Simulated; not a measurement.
With r²SCAN+D4 in a plane-wave PAW code, PtS2 in the CdI2 type structure (P-3m1) relaxes to a = 3.551 Å, c = 5.203 Å. Pt has 6 nearest neighbours from 2.39 Å (octahedral); S has 3 nearest neighbours from 2.39 Å (trigonal pyramidal). Its formation energy from the elements is -0.46 eV/atom, with no fitted shifts.

It is gapped at this level: 0.87 eV (indirect). The screened hybrid HSE06 puts the gap at 1.35 eV. Gap from r²SCAN+D4 with spin–orbit coupling: 0.92 eV. The electron mass is 0.21, 0.34, 0.53 mₑ (principal values). The hole mass is 0.35, 0.57, 1.7 mₑ (principal values).

The bulk modulus is 22.3 GPa. Bader charges are Pt +0.53, S -0.27 e.

Measured, for comparison: gap (eV) 0.70 [bulk, cited; temperature not stated; as given in Two-dimensional noble-metal chalcogenides and phosphochalcogenides, Angew. Chem. Int. Ed. (2020), anie201914886, PMC7463173] against 0.87 (0.92 with spin–orbit coupling); HSE06 1.35; a (Å) 3.542 [temperature not stated; as given in Torbjörn Björkman, The Journal of Chemical Physics (2014), arXiv:1406.2436] against 3.551; c (Å) 5.036 [temperature not stated; as given in Torbjörn Björkman, The Journal of Chemical Physics (2014), arXiv:1406.2436] against 5.203. The calculation is for a static lattice.

The cell was relaxed with r²SCAN+D4 under the symmetry of its start. No spin polarisation was allowed. The references are the lowest solids computed at this level, not always the standard phases. Scalar-relativistic: spin–orbit coupling is off unless named, which matters more the heavier the elements.

Potentials: the later of the program's two PAW sets.
